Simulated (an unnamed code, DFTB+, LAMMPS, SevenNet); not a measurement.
# Ladder of methods for the cohesive energy of bcc Nb

Reference value: 7.6 eV/atom (measured, static lattice: zero-point vibration energy added, our sources range from 7.47 to 7.60; as tabulated in Mejia-Rodriguez and Trickey (2018), arXiv:1807.09216).

```
level (code)                    value (eV/atom)  cell (Å³/atom)
------------------------------  ---------------  --------------
Lennard-Jones uff-vdw (LAMMPS)             0.02           21.09
GFN1-xTB as cut by DFTB+                   9.64           19.11
SevenNet-0                                 6.79           18.29
LDA (unnamed code)                                [?]           17.12
PBE (unnamed code)                               7.00           18.13
revPBE (unnamed code)                             [?]           18.36
RPBE (unnamed code)                               [?]           18.45
PBE-D4 (unnamed code)                            7.33           17.83
r²SCAN+rVV10 (unnamed code)                       [?]           17.87
PBE0 (unnamed code)                              6.10           17.98
r²SCAN0 (unnamed code)                           5.69           17.94
r²SCANh (unnamed code)                           6.13           18.03
```

**Question.** Some entries are withheld; supply them.

**Answer.** 
- LDA (unnamed code), value (eV/atom): 8.51
- revPBE (unnamed code), value (eV/atom): 6.46
- RPBE (unnamed code), value (eV/atom): 6.39
- r²SCAN+rVV10 (unnamed code), value (eV/atom): 6.77

Errors against the reference: Lennard-Jones uff-vdw -7.58 eV/atom, GFN1-xTB as cut by DFTB+ +2.04 eV/atom, SevenNet-0 -0.81 eV/atom, LDA +0.91 eV/atom, PBE -0.60 eV/atom, revPBE -1.14 eV/atom, RPBE -1.21 eV/atom, PBE-D4 -0.27 eV/atom, r²SCAN+rVV10 -0.83 eV/atom, PBE0 -1.50 eV/atom, r²SCAN0 -1.91 eV/atom, r²SCANh -1.47 eV/atom.

Leaving aside Lennard-Jones uff-vdw (doubt noted below), GFN1-xTB as cut by DFTB+ (doubt noted below), SevenNet-0 (doubt noted below), PBE (doubt noted below), PBE-D4 (doubt noted below), PBE0 (doubt noted below), r²SCAN0 (doubt noted below), r²SCANh (doubt noted below): Once the reference is moved by up to 0.13 eV/atom (a margin picked here for doubts on the reference and the settings) and values within 0.03 eV/atom count as equal, the nearest can be r²SCAN+rVV10 (-0.83 eV/atom) or LDA (+0.91 eV/atom). Farthest off among them: RPBE (-1.21 eV/atom). No ranked level lands within 0.5 eV/atom.

Free atoms are spin-polarised, in the lowest state found; at levels without +SOC their spin–orbit coupling is left out.  Lennard-Jones uff-vdw: this is a force field's van der Waals term alone, without bonds or charges. Lennard-Jones uff-vdw: pair potentials favour close packing, so symmetry can be all that holds this lattice. GFN1-xTB as cut by DFTB+: the free atoms are run in the same model without spin. GFN1-xTB as cut by DFTB+: the method was fitted mainly to molecules. GFN1-xTB as cut by DFTB+: codes differ in how they cut the long-range tail of xTB's charge interaction in a crystal, so the value belongs to this code. SevenNet-0: free atoms can lie outside what these potentials were trained on. PBE, PBE-D4, PBE0, r²SCAN0, r²SCANh: the free atom's electronic state is in doubt. r²SCAN+rVV10: the free atom was started with three unpaired electrons, whereas niobium's true ground state has five (4d⁴5s¹), so this value and its place in the ranking are uncertain. Each level is taken at its own relaxed cell. Cutoffs and k meshes differ between the levels. The unnamed code's density-functional and Hartree–Fock values are scalar-relativistic unless marked +SOC, with PAW data made under PBE.

Machine-learned potentials (SevenNet-0) are trained on DFT data: a solid inside that data is no test of them.

Differences are worked out from the printed values.
